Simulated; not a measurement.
According to PBE in a plane-wave PAW code, SnSe2 in the CdI2 type structure (P-3m1) relaxes to a = 3.872 Å, c = 7.009 Å. Sn has 6 nearest neighbours from 2.75 Å (octahedral); Se has 3 nearest neighbours from 2.75 Å (trigonal pyramidal). Its formation energy from the elements is -0.34 eV/atom, with no fitted shifts.

The Kohn–Sham gap is 0.69 eV (indirect).

Measured, for comparison: gap (eV) 0.98 [indirect; temperature not stated; as given in Joseph M. Gonzalez, Ivan I. Oleynik, Physical review. B. (2016), arXiv:1609.04381] against 0.69 (no spin–orbit coupling); c (Å) 6.140 [temperature not stated; as given in Joseph M. Gonzalez, Ivan I. Oleynik, Physical review. B. (2016), arXiv:1609.04381] against 7.009; ΔH_f (eV/atom) -0.43 [room temperature; 298 K; as given in Yubo Zhang, Daniil A. Kitchaev, Julia Yang et al., npj Computational Materials (2018), doi:10.1038/s41524-018-0065-z] against -0.34. The calculation is for a static lattice.

The PBE relaxation kept the symmetry of its start. The volume lies over 15 % above that of the usual cell of this phase: another minimum, or an error of the functional. A crystal of weakly bound layers computed without a dispersion correction: the cell and the soft elastic constants depend strongly on that. The references are the lowest solids computed at this level, not always the standard phases. Scalar-relativistic: spin–orbit coupling is off unless named, which matters more the heavier the elements.

Potentials: the earlier of the program's two PAW sets.
